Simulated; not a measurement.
# AlMgH3 (singlet): correlated methods under varied settings at scale of all distances = 1.132

Aim: run AlMgH3 (singlet) at one geometry under a spread of methods and options, and see what each costs and gives.

The runs use an electronic-structure code, Gaussian basis; the settings change from run to run.

23 further runs of the same task are left out: 1 for a known fault of the program, 16 that didn't finish, 6 set aside as unsound or not needed.

## Step 1: The system

The geometry derives from a PBE0/def2-TZVP stationary point (not a proven minimum). All distances are scaled together.

5 atoms, charge 0, spin multiplicity 1.

Atoms are counted from 1 here; the program's logs count them from 0.

Bond lengths: Al1–H3 1.814 Å, Al1–H4 1.814 Å, Mg2–H5 1.942 Å. Angles: H3–Al1–H4 113.1°.

## Step 2: CISDT/6-31G

Input file in.yaml:

```yaml
crystal:
  periodic: [false, false, false]
  atoms:
    - {symbol: Al, position_ang: [0.000000, 0.000000, 1.445090]}
    - {symbol: Mg, position_ang: [0.000000, 0.000000, -1.657679]}
    - {symbol: H, position_ang: [0.000000, 1.513379, 2.444407]}
    - {symbol: H, position_ang: [0.000000, -1.513379, 2.444407]}
    - {symbol: H, position_ang: [0.000000, 0.000000, -3.599895]}
basis:
  gaussian: {orbitals: 6-31G}
correlation: {active_space: {ras: {orbitals: [4, 0, 18], electrons: 8, max_holes: 3, max_particles: 3}, fixed_orbitals: true}}
scf: {lower_state_search: light}
output: {forces: true}
```

On the command line:

```console
dft run in.yaml --threads 1 --pin off --events-out ev --progress --plain --max-ram 2393MiB
```

What it wrote:

```text
Functional definition: HF
  name "HF"
  cite "Fock, Z. Phys. 61, 126 (1930) doi:10.1007/BF01340294"
  parent pbe
  exchange = exact_x
  correlation = 0
366 factors; integrals over basis functions are off by at most 1.5e-4 eV
mean field evaluation 1: about -12057.7091 eV, gradient 9.3e0 eV
mean field evaluation 2: about -12057.7299 eV, gradient 9.4e0 eV
mean field evaluation 4: about -12058.6431 eV, gradient 6.7e-1 eV
mean field evaluation 8: about -12058.6482 eV, gradient 2.0e-4 eV
mean field -12058.64823935 eV, -443.1471491506 hartree, gradient 1.7e-6 eV, S^2 0.000000; 0 other end points of the search recorded, 0 dependent functions left out
reference -12058.64823935 eV, -443.1471491506 hartree; 14, 14 occupied and 18, 18 virtual orbitals, 366 factors
state -12060.99815640 eV, -443.2335070095 hartree
the calculation of the forces begins
Total energy: -12060.99815640 eV, -443.2335070095 hartree
Atom 0 at     0.000000     0.000000     1.445090 Å, force     0.000000     0.000000     0.632569 eV/Å
Atom 1 at     0.000000     0.000000    -1.657679 Å, force     0.000000    -0.000000    -0.174701 eV/Å
Atom 2 at     0.000000     1.513379     2.444407 Å, force     0.000000    -1.175877    -0.778871 eV/Å
Atom 3 at     0.000000    -1.513379     2.444407 Å, force     0.000000     1.175877    -0.778871 eV/Å
Atom 4 at     0.000000     0.000000    -3.599895 Å, force     0.000000     0.000000     1.099873 eV/Å
Dipole moment:     0.000000     0.000000    -0.123323 e Å
```

Wall time 1.3 s (1 thread of Arm Neoverse V1, shared host).

From the report: 42,151 determinants.

## Step 3: CASSCF(4,9)/6-31G

Changes to in.yaml since step 2:

```diff
@@ -10,4 +10,3 @@
   gaussian: {orbitals: 6-31G}
-correlation: {active_space: {ras: {orbitals: [4, 0, 18], electrons: 8, max_holes: 3, max_particles: 3}, fixed_orbitals: true}}
-scf: {lower_state_search: light}
-output: {forces: true}
+correlation: {active_space: {window: {electrons: 4, orbitals: 9}, states: [{multiplicity: 1, weights: [1, 1, 1]}]}}
+accuracy: high
```

Launched as before.

What it wrote, cut to the lines that bear on the results:

```text
Functional definition: HF
  name "HF"
  cite "Fock, Z. Phys. 61, 126 (1930) doi:10.1007/BF01340294"
  parent pbe
[...]
713 factors; integrals over basis functions are off by at most 3.2e-9 eV
[...]
mean field -12058.64830952 eV, -443.1471517293 hartree, gradient 2.9e-8 eV, S^2 0.000000; 0 other end points of the search recorded, 0 dependent functions left out
reference -12058.64830952 eV, -443.1471517293 hartree; 14, 14 occupied and 18, 18 virtual orbitals, 713 factors
state -12059.61309786 eV, -443.1826070469 hartree
state -12056.52226096 eV, -443.0690208858 hartree
state -12055.78278343 eV, -443.0418455878 hartree
[...]
Total energy: -12057.30604741 eV, -443.0978245069 hartree
```

Run time: 16 s. Hardware: 1 thread of Arm Neoverse V1, shared host.

From the report: 1,296 determinants; active occupations (of the averaged states) 1.89, 1.30, 0.34, 0.32, 0.10, 0.02, 0.02, 0.00, 0.00.

## Step 4: CCSD on UHF/def2-SVPD

Changes to in.yaml since step 3:

```diff
@@ -9,4 +9,5 @@
 basis:
-  gaussian: {orbitals: 6-31G}
-correlation: {active_space: {window: {electrons: 4, orbitals: 9}, states: [{multiplicity: 1, weights: [1, 1, 1]}]}}
-accuracy: high
+  gaussian: {orbitals: def2-SVPD}
+magnetization: {spin_polarized: true, initial_magnetization: 0}
+correlation: {method: ccsd, electrons: outside_noble_gas}
+scf: {lower_state_search: light}
```

The command is unchanged.

What it wrote, cut to the lines that bear on the results:

```text
Functional definition: HF
  name "HF"
  cite "Fock, Z. Phys. 61, 126 (1930) doi:10.1007/BF01340294"
  parent pbe
[...]
604 factors; integrals over basis functions are off by at most 1.1e-3 eV
[...]
mean field -12055.98999455 eV, -443.0494604560 hartree, gradient 6.9e-7 eV, S^2 0.000000; 5 other end points of the search recorded, 0 dependent functions left out
determinant -12055.98999455 eV, -443.0494604560 hartree, with singles and doubles -12059.86761975 eV, -443.1919605538 hartree
determinant -12053.56086139 eV, -442.9601914591 hartree, with singles and doubles -12057.38151092 eV, -443.1005977396 hartree
10 core orbitals not correlated: weight in the atoms' cores, before any rotation towards them, 1.000 or more for the frozen orbitals, at most 0.000 for the correlated occupied ones
reference -12055.98999455 eV, -443.0494604560 hartree; 4, 4 occupied and 55, 55 virtual orbitals, 604 factors
second order -2.86748557 eV of doubles, -0.00000000 eV of singles
cycle   1  -3.82079073 eV  change   -1.1e-1 eV  update   2.1e-2
[...]
cycle   9  -3.82993399 eV  change   -3.4e-6 eV  update   6.7e-6
Total energy: -12059.81992853 eV, -443.1902079340 hartree
```

Wall time 2.9 s (1 thread of Arm Neoverse V1, shared host).

From the report: ⟨S²⟩ of the determinant 0.000 (pure singlet: 0.00); correlation -3.8299 eV; T1 0.015; largest double amplitude 0.07.

## Step 5: CCSDT(Q)/B/6-31G

Changes to in.yaml since step 4:

```diff
@@ -9,5 +9,6 @@
 basis:
-  gaussian: {orbitals: def2-SVPD}
+  gaussian: {orbitals: 6-31G}
 magnetization: {spin_polarized: true, initial_magnetization: 0}
-correlation: {method: ccsd, electrons: outside_noble_gas}
-scf: {lower_state_search: light}
+hamiltonian: {xc: {name: B3LYP}}
+correlation: {method: ccsdt_q_b, electrons: valence}
+scf: {omitted_lower_state_checks: [cluster_reference]}
```

The command is unchanged.

What it wrote, cut to the lines that bear on the results:

```text
Functional definition: B3LYP
  name "B3LYP"
  cite "Stephens, Devlin, Chabalowski & Frisch, J. Phys. Chem. 98, 11623 (1994) doi:10.1021/j100096a001"
  cite "Becke, Phys. Rev. A 38, 3098 (1988) doi:10.1103/PhysRevA.38.3098"
  cite "Lee, Yang & Parr, Phys. Rev. B 37, 785 (1988) doi:10.1103/PhysRevB.37.785"
  cite "Vosko, Wilk & Nusair, Can. J. Phys. 58, 1200 (1980) doi:10.1139/p80-159"
[...]
654 factors; integrals over basis functions are off by at most 2.1e-7 eV
[...]
mean field -12088.21528354 eV, -444.2337179837 hartree, gradient 6.3e-6 eV, S^2 0.000000; 0 other end points of the search recorded, 0 dependent functions left out
6 core orbitals not correlated, not the lowest: weight in the atoms' cores, before any rotation towards them, 1.000 or more for the frozen orbitals, at most 0.000 for the correlated occupied ones
reference -12058.33878725 eV, -443.1357769957 hartree; 8, 8 occupied and 18, 18 virtual orbitals, 654 factors
second order -1.89852933 eV of doubles, -0.20366774 eV of singles
cycle   1  -2.52518797 eV  change   -4.3e-1 eV  update   7.4e-2
[...]
cycle  15  -2.85735705 eV  change   -5.9e-7 eV  update   4.7e-7
perturbative correction -0.00316183 eV, -0.0001161952 hartree
Total energy: -12061.19930613 eV, -443.2408991258 hartree
Checks for a lower state left out: cluster_reference
```

Run time: 17 s. Hardware: 1 thread of Arm Neoverse V1, shared host; peak memory 0.37 GiB.

From the report: ⟨S²⟩ of the determinant 0.000 (pure singlet: 0.00); correlation -2.8605 eV; T1 0.013; largest double amplitude 0.11. The orbitals are Kohn-Sham ones, so correlation energy and T1 don't compare with those on Hartree-Fock orbitals.

## Step 6: NEVPT2(4,8)/6-31G

Changes to in.yaml since step 5:

```diff
@@ -10,5 +10,3 @@
   gaussian: {orbitals: 6-31G}
-magnetization: {spin_polarized: true, initial_magnetization: 0}
-hamiltonian: {xc: {name: B3LYP}}
-correlation: {method: ccsdt_q_b, electrons: valence}
-scf: {omitted_lower_state_checks: [cluster_reference]}
+correlation: {method: sc_nevpt2, electrons: all, active_space: {window: {electrons: 4, orbitals: 8}}}
+scf: {lower_state_search: off}
```

Same command.

What it wrote, cut to the lines that bear on the results:

```text
Functional definition: HF
  name "HF"
  cite "Fock, Z. Phys. 61, 126 (1930) doi:10.1007/BF01340294"
  parent pbe
[...]
366 factors; integrals over basis functions are off by at most 1.5e-4 eV
[...]
mean field -12058.64823935 eV, -443.1471491506 hartree, gradient 1.7e-6 eV, S^2 0.000000; 0 other end points of the search recorded, 0 dependent functions left out
reference -12058.64823935 eV, -443.1471491506 hartree; 14, 14 occupied and 18, 18 virtual orbitals, 366 factors
state -12059.78203879 eV, -443.1888155115 hartree
state -12059.78203879 eV, -443.1888155115 hartree; corrected -12060.76796359 eV, -443.2250475800 hartree
Total energy: -12060.76796359 eV, -443.2250475800 hartree
Checks for a lower state left out: stability, starts, cluster_reference, orbital_swaps, neighbouring_geometries, increment
```

It took 2 s on 1 thread of Arm Neoverse V1, shared host.

From the report: 250 determinants; active occupations 1.96, 1.95, 0.05, 0.03, 0.00, 0.00, 0.00, 0.00.

## Step 7: CCSD(T) on UHF/6-31G

Changes to in.yaml since step 6:

```diff
@@ -10,3 +10,3 @@
   gaussian: {orbitals: 6-31G}
-correlation: {method: sc_nevpt2, electrons: all, active_space: {window: {electrons: 4, orbitals: 8}}}
-scf: {lower_state_search: off}
+magnetization: {spin_polarized: true, initial_magnetization: 0}
+correlation: {method: ccsd_t, electrons: all}
```

The command is unchanged.

What it wrote, cut to the lines that bear on the results:

```text
Functional definition: HF
  name "HF"
  cite "Fock, Z. Phys. 61, 126 (1930) doi:10.1007/BF01340294"
  parent pbe
[...]
366 factors; integrals over basis functions are off by at most 1.5e-4 eV
[...]
mean field -12058.64823935 eV, -443.1471491506 hartree, gradient 2.0e-6 eV, S^2 0.000000; 3 other end points of the search recorded, 0 dependent functions left out
determinant -12058.64823935 eV, -443.1471491506 hartree, with singles and doubles -12061.25151218 eV, -443.2428176627 hartree
determinant -12056.17964542 eV, -443.0564299971 hartree, with singles and doubles -12058.82012593 eV, -443.1534658660 hartree
reference -12058.64823935 eV, -443.1471491506 hartree; 14, 14 occupied and 18, 18 virtual orbitals, 366 factors
second order -1.82004567 eV of doubles, -0.00000000 eV of singles
cycle   1  -2.60295371 eV  change    3.2e-4 eV  update   5.7e-4
[...]
cycle   6  -2.60299170 eV  change   -2.4e-5 eV  update   4.7e-6
perturbative correction -0.05131241 eV, -0.0018856961 hartree
Total energy: -12061.30254345 eV, -443.2446930274 hartree
```

It took 1.9 s on 1 thread of Arm Neoverse V1, shared host.

From the report: ⟨S²⟩ of the determinant 0.000 (pure singlet: 0.00); correlation -2.6543 eV; T1 0.010; largest double amplitude 0.10.

## Step 8: All runs side by side

Where basis and cores are those of an earlier FCI/6-31G run (-12061.1634 eV), and the state is the same kind, the miss against it is given.

| level | correlated | functions | energy (eV) | from FCI (meV) | time |
| --- | --- | --- | --- | --- | --- |
| CISDT/6-31G | outside noble gas | 32 | -12060.9982 | 165.2 | 1.3 s |
| CASSCF(4,9)/6-31G (mean of several states) |  | 32 | -12057.3060 |  | 16 s |
| CCSD on UHF/def2-SVPD | outside noble gas | 69 | -12059.8199 |  | 2.9 s |
| CCSDT(Q)/B/6-31G (on B3LYP orbitals) | valence | 32 | -12061.1993 |  | 17 s |
| NEVPT2(4,8)/6-31G | all | 32 | -12060.7680 |  | 2 s |
| CCSD(T) on UHF/6-31G | all | 32 | -12061.3025 |  | 1.9 s |

## Step 9: Results

```
quantity                                       value
    runs                                           6
quickest                          CISDT/6-31G, 1.3 s
 slowest  CCSDT(Q)/B/6-31G (on B3LYP orbitals), 17 s
```

**Reading.** Total energies in different bases, with other cores or another treatment of relativity can't be set against each other. CCSDT(Q)/B/6-31G (on B3LYP orbitals) took 13 times as long as CISDT/6-31G; the jobs differ in more than the method.
